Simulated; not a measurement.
# C4H6: single points with varied inputs, part 2 of 2

Gaussian basis; the settings change from run to run.

**7. wB97X/def2-SVPD**

Options: charge -1, multiplicity 2, restricted open-shell orbitals, atoms shaken by 0.08 Å.

in.yaml

```yaml
crystal:
  periodic: [false, false, false]
  atoms:
    - {symbol: C, position_ang: [-0.920928, 0.736978, -0.383594]}
    - {symbol: C, position_ang: [-0.187825, -0.557977, 0.110872]}
    - {symbol: C, position_ang: [0.790525, -0.279222, 1.065915]}
    - {symbol: C, position_ang: [1.323077, -0.584012, -0.027037]}
    - {symbol: H, position_ang: [-1.253313, 0.381599, -1.640501]}
    - {symbol: H, position_ang: [-1.768391, 0.759543, 0.104010]}
    - {symbol: H, position_ang: [-0.499398, 1.490367, -0.534862]}
    - {symbol: H, position_ang: [-0.691818, -1.395350, 0.049662]}
    - {symbol: H, position_ang: [1.101686, -0.068844, 2.265831]}
    - {symbol: H, position_ang: [2.057456, -0.661166, -0.717805]}
basis:
  gaussian: {orbitals: def2-SVPD}
total_charge: -1
magnetization: {spin_polarized: false, initial_magnetization: 1}
hamiltonian: {xc: {name: wB97X}}
output: {forces: true}
```

On the command line:

```sh
dft run in.yaml --threads 2 --pin off --events-out ev --progress --plain --max-ram 4352MiB
```

The log of the run (excerpt; [...] marks lines left out):

```text
Functional definition: wB97X
  name "wB97X"
  cite "Chai & Head-Gordon, J. Chem. Phys. 128, 084106 (2008) doi:10.1063/1.2834918"
  cite "Becke, J. Chem. Phys. 107, 8554 (1997) doi:10.1063/1.475007"
[...]
  # The coefficients of nought are those of the uniform gas.
[...]
      + exact_x_lr(omega)
[...]
      + integral(e_c_pw_opposite_spin*poly(b97_u_opposite, 1, cos1, cos2, cos3, cos4))
1060 factors; their error is unknown
427 factors; integrals over basis functions are off by at most 4.0e-6 eV
[...]
mean field -4233.32426917 eV, -155.5717974416 hartree, gradient 1.5e-5 eV, S^2 0.750000; 6 other end points of the search recorded, 0 dependent functions left out
[...]
reference -4233.32425481 eV, -155.5717969138 hartree; 16, 15 occupied and 112, 113 virtual orbitals, 1060 factors
Total energy: -4233.32425481 eV, -155.5717969138 hartree
Atom 0 at    -0.920928     0.736978    -0.383594 Å, force    -3.647729   -15.987342    -4.166076 eV/Å
Atom 1 at    -0.187825    -0.557977     0.110872 Å, force     1.751454     6.703169    -1.676411 eV/Å
Atom 2 at     0.790525    -0.279222     1.065915 Å, force     0.669729     3.448918    12.477240 eV/Å
Atom 3 at     1.323077    -0.584012    -0.027037 Å, force     0.553374    -2.664424    -4.716770 eV/Å
Atom 4 at    -1.253313     0.381599    -1.640501 Å, force     0.284694     1.016076     2.792485 eV/Å
Atom 5 at    -1.768391     0.759543     0.104010 Å, force    -5.102194     0.785832     2.730949 eV/Å
Atom 6 at    -0.499398     1.490367    -0.534862 Å, force     7.701719    12.327224    -1.691984 eV/Å
Atom 7 at    -0.691818    -1.395350     0.049662 Å, force    -3.206068    -4.885453    -0.356792 eV/Å
Atom 8 at     1.101686    -0.068844     2.265831 Å, force    -1.293646    -0.931429    -3.138999 eV/Å
Atom 9 at     2.057456    -0.661166    -0.717805 Å, force     2.288667     0.187428    -2.253643 eV/Å
Dipole moment:    -0.273400     0.221720     0.010325 e Å
```

Run time: 24 s. Hardware: 2 threads of Arm Neoverse V2, shared host; peak memory 0.54 GiB.

Largest force 16.919 eV/Å.

**8. CAM-B3LYP/6-31++G****

Options: density fitting with cc-pVTZ-jkfit.

in.yaml

```yaml
crystal:
  periodic: [false, false, false]
  atoms:
    - {symbol: C, position_ang: [-0.954002, 0.651144, -0.536529]}
    - {symbol: C, position_ang: [-0.161924, -0.497888, 0.037291]}
    - {symbol: C, position_ang: [0.852525, -0.296252, 1.120360]}
    - {symbol: C, position_ang: [1.332260, -0.549782, -0.049473]}
    - {symbol: H, position_ang: [-1.226441, 0.462792, -1.579606]}
    - {symbol: H, position_ang: [-1.882458, 0.809768, 0.020712]}
    - {symbol: H, position_ang: [-0.375383, 1.577536, -0.500191]}
    - {symbol: H, position_ang: [-0.704028, -1.447266, 0.020730]}
    - {symbol: H, position_ang: [1.016329, -0.071420, 2.161162]}
    - {symbol: H, position_ang: [2.186122, -0.689632, -0.691355]}
basis:
  gaussian: {orbitals: "6-31++G**", fitting: {mean_field: cc-pVTZ-jkfit}}
hamiltonian: {xc: {name: CAM-B3LYP}}
output: {forces: true}
```

Same command.

The log of the run (excerpt; [...] marks lines left out):

```text
Functional definition: CAM-B3LYP
  name "CAM-B3LYP"
  cite "Yanai, Tew & Handy, Chem. Phys. Lett. 393, 51 (2004) doi:10.1016/j.cplett.2004.06.011"
  cite "Iikura, Tsuneda, Yanai & Hirao, J. Chem. Phys. 115, 3540 (2001) doi:10.1063/1.1383587"
  cite "Becke, Phys. Rev. A 38, 3098 (1988) doi:10.1103/PhysRevA.38.3098"
  cite "Lee, Yang & Parr, Phys. Rev. B 37, 785 (1988) doi:10.1103/PhysRevB.37.785"
  cite "Vosko, Wilk & Nusair, Can. J. Phys. 58, 1200 (1980) doi:10.1139/p80-159"
[...]
  # Exact exchange under (alpha + beta erf(omega r))/r, Becke's under what is left of 1/r.
[...]
496 factors; integrals over basis functions are off by at most 1.7e-1 eV
496 factors; integrals over basis functions are off by at most 6.3e-4 eV
[...]
mean field -4240.92711359 eV, -155.8511968209 hartree, gradient 2.7e-5 eV, S^2 0.000000; 0 other end points of the search recorded, 0 dependent functions left out
[...]
Atom 0 at    -0.954002     0.651144    -0.536529 Å, force    -0.119983     0.117148    -0.074661 eV/Å
Atom 1 at    -0.161924    -0.497888     0.037291 Å, force    -0.116906    -0.139432    -0.017681 eV/Å
Atom 2 at     0.852525    -0.296252     1.120360 Å, force     0.020458     0.069099     0.351966 eV/Å
Atom 3 at     1.332260    -0.549782    -0.049473 Å, force     0.262490    -0.058769    -0.238180 eV/Å
Atom 4 at    -1.226441     0.462792    -1.579606 Å, force    -0.011093    -0.004479    -0.054013 eV/Å
Atom 5 at    -1.882458     0.809768     0.020712 Å, force    -0.045143     0.013472     0.029004 eV/Å
Atom 6 at    -0.375383     1.577536    -0.500191 Å, force     0.019689     0.047399    -0.002189 eV/Å
Atom 7 at    -0.704028    -1.447266     0.020730 Å, force    -0.046692    -0.039001    -0.010663 eV/Å
Atom 8 at     1.016329    -0.071420     2.161162 Å, force     0.002265     0.005911     0.048063 eV/Å
Atom 9 at     2.186122    -0.689632    -0.691355 Å, force     0.034913    -0.011349    -0.031645 eV/Å
Dipole moment:     0.066970     0.006243     0.026114 e Å
```

It took 1.7 s on 2 threads of Arm Neoverse V2, shared host.

Largest force 0.359 eV/Å, dipole 0.35 D.

**9. r2SCAN50/def2-TZVP**

Set apart from the defaults: unrestricted orbitals, atoms shaken by 0.15 Å, the search for lower states set to light.

in.yaml

```yaml
crystal:
  periodic: [false, false, false]
  atoms:
    - {symbol: C, position_ang: [-1.211005, 0.939982, -0.394735]}
    - {symbol: C, position_ang: [-0.118877, -0.678964, -0.050773]}
    - {symbol: C, position_ang: [0.978702, -0.144822, 1.274561]}
    - {symbol: C, position_ang: [1.295093, -0.339136, 0.056986]}
    - {symbol: H, position_ang: [-1.420493, 0.619036, -1.707565]}
    - {symbol: H, position_ang: [-1.752867, 0.594992, 0.239077]}
    - {symbol: H, position_ang: [-0.424179, 1.712130, -0.569687]}
    - {symbol: H, position_ang: [-0.617823, -1.168114, -0.051159]}
    - {symbol: H, position_ang: [0.957275, -0.076836, 2.231605]}
    - {symbol: H, position_ang: [2.485901, -0.746776, -0.919176]}
basis:
  gaussian: {orbitals: def2-TZVP}
magnetization: {spin_polarized: true, initial_magnetization: 0}
hamiltonian: {xc: {name: r2SCAN50}}
scf: {lower_state_search: light}
```

Launched as before.

The log of the run (excerpt; [...] marks lines left out):

```text
Functional definition: r2SCAN50
  name "r2SCAN50"
  cite "Bursch, Neugebauer, Ehlert & Grimme, J. Chem. Phys. 156, 134105 (2022) doi:10.1063/5.0086040"
  cite "Furness, Kaplan, Ning, Perdew & Sun, J. Phys. Chem. Lett. 11, 8208 (2020) doi:10.1021/acs.jpclett.0c02405"
  cite "Furness, Kaplan, Ning, Perdew & Sun, J. Phys. Chem. Lett. 11, 9248 (2020) doi:10.1021/acs.jpclett.0c03077"
  parent r2scan
[...]
1148 factors; their error is unknown
[...]
mean field -4227.37212404 eV, -155.3530601426 hartree, gradient 3.9e-5 eV, S^2 0.000000; 2 other end points of the search recorded, 0 dependent functions left out
reference -4227.37213187 eV, -155.3530604306 hartree; 15, 15 occupied and 145, 145 virtual orbitals, 1148 factors
Total energy: -4227.37213187 eV, -155.3530604306 hartree
```

Run time: 15 s. Hardware: 2 threads of Arm Neoverse V2, shared host; peak memory 0.55 GiB.

⟨S²⟩ 0.000.

**10. B2PLYP/6-31G**

Set apart from the defaults: a point charge of 1.00 e beside it, relativity set to none, high accuracy.

in.yaml

```yaml
crystal:
  periodic: [false, false, false]
  atoms:
    - {symbol: C, position_ang: [-0.954002, 0.651144, -0.536529]}
    - {symbol: C, position_ang: [-0.161924, -0.497888, 0.037291]}
    - {symbol: C, position_ang: [0.852525, -0.296252, 1.120360]}
    - {symbol: C, position_ang: [1.332260, -0.549782, -0.049473]}
    - {symbol: H, position_ang: [-1.226441, 0.462792, -1.579606]}
    - {symbol: H, position_ang: [-1.882458, 0.809768, 0.020712]}
    - {symbol: H, position_ang: [-0.375383, 1.577536, -0.500191]}
    - {symbol: H, position_ang: [-0.704028, -1.447266, 0.020730]}
    - {symbol: H, position_ang: [1.016329, -0.071420, 2.161162]}
    - {symbol: H, position_ang: [2.186122, -0.689632, -0.691355]}
basis:
  gaussian: {orbitals: 6-31G, point_charges: [{charge: 1.00, position_ang: [5.468, -0.925, -0.936]}]}
hamiltonian: {xc: {name: B2PLYP}, pseudopotentials: {relativity: none}}
accuracy: high
output: {forces: true}
```

The command is unchanged.

The log of the run (excerpt; [...] marks lines left out):

```text
Functional definition: B2PLYP
  name "B2PLYP"
  cite "Grimme, J. Chem. Phys. 124, 034108 (2006) doi:10.1063/1.2148954"
  cite "Becke, Phys. Rev. A 38, 3098 (1988) doi:10.1103/PhysRevA.38.3098"
  cite "Lee, Yang & Parr, Phys. Rev. B 37, 785 (1988) doi:10.1103/PhysRevB.37.785"
[...]
1292 factors; integrals over basis functions are off by at most 3.3e-9 eV
[...]
mean field -4231.70368533 eV, -155.5122420841 hartree, gradient 1.9e-8 eV, S^2 0.000000; 0 other end points of the search recorded, 0 dependent functions left out
4 core orbitals not correlated: weight in the atoms' cores, before any rotation towards them, 1.000 or more for the frozen orbitals, at most 0.000 for the correlated occupied ones
reference -4231.70370666 eV, -155.5122428679 hartree; 11, 11 occupied and 33, 33 virtual orbitals, 1292 factors
second order -12.32327236 eV of doubles, -0.00000000 eV of singles
[...]
Atom 0 at    -0.954002     0.651144    -0.536529 Å, force    -0.213014     0.196359    -0.116033 eV/Å
Atom 1 at    -0.161924    -0.497888     0.037291 Å, force    -1.276252    -0.396116    -0.539965 eV/Å
Atom 2 at     0.852525    -0.296252     1.120360 Å, force     0.134078     0.426070     2.158498 eV/Å
Atom 3 at     1.332260    -0.549782    -0.049473 Å, force     1.438797    -0.359233    -1.439650 eV/Å
Atom 4 at    -1.226441     0.462792    -1.579606 Å, force    -0.015659    -0.019248    -0.075238 eV/Å
Atom 5 at    -1.882458     0.809768     0.020712 Å, force    -0.041770     0.009709     0.041501 eV/Å
Atom 6 at    -0.375383     1.577536    -0.500191 Å, force     0.039489     0.104328     0.005852 eV/Å
Atom 7 at    -0.704028    -1.447266     0.020730 Å, force     0.022720     0.047392     0.023035 eV/Å
Atom 8 at     1.016329    -0.071420     2.161162 Å, force    -0.036098    -0.013657    -0.055819 eV/Å
Atom 9 at     2.186122    -0.689632    -0.691355 Å, force    -0.024064     0.001466    -0.020711 eV/Å
Dipole moment:    -0.162711     0.052257     0.102104 e Å
```

Wall time 6 s (2 threads of Arm Neoverse V2, shared host).

Largest force 2.204 eV/Å, dipole 0.96 D.

**11. The runs in one table**

```tsv
level	charge	multiplicity	geometry	functions	energy (eV)	time
wB97M-V/cc-pVDZ	0	3	scaled	86	-4236.627	6.5 s
PBE0-DH/pcseg-2	1	2	scaled	204	-4229.456	28 s
MP2/cc-pVTZ	0	1	relaxed	204	-4233.472	5.5 s
rPW86-PBE/aug-pcseg-2	0	1	relaxed	322	-4255.113	53 s
CAM-B3LYP/ANO-RCC-VTZP	0	1	shaken	204	-4234.384	7 s
wB97X/def2-SVPD	-1	2	shaken	128	-4233.324	24 s
CAM-B3LYP/6-31++G**	0	1	relaxed	112	-4240.927	1.7 s
r2SCAN50/def2-TZVP	0	1	shaken	160	-4227.372	15 s
B2PLYP/6-31G	0	1	relaxed, point charge	48	-4235.031	6 s
```

**12. Outcome**

The summary covers parts 1 to 2.

| quantity | value |
| --- | --- |
| runs | 9 |
| quickest | CAM-B3LYP/6-31++G**, 1.7 s |
| slowest | rPW86-PBE/aug-pcseg-2, 53 s |
| spread of total energies, same state and geometry | 21.6 eV |
| dipole, same state and geometry | 0.35 to 0.38 D |

In words: Run time spans a factor of 31, from CAM-B3LYP/6-31++G** to rPW86-PBE/aug-pcseg-2. The jobs differ in tasks and options as well as level. Total energies at one charge and spin differ by 22 eV between levels, so only differences within one level mean anything. At the PBE0-D4/def2-TZVP geometry and in the same state, runs without warnings or point charges leave forces up to 1.03 eV/Å (MP2/cc-pVTZ).
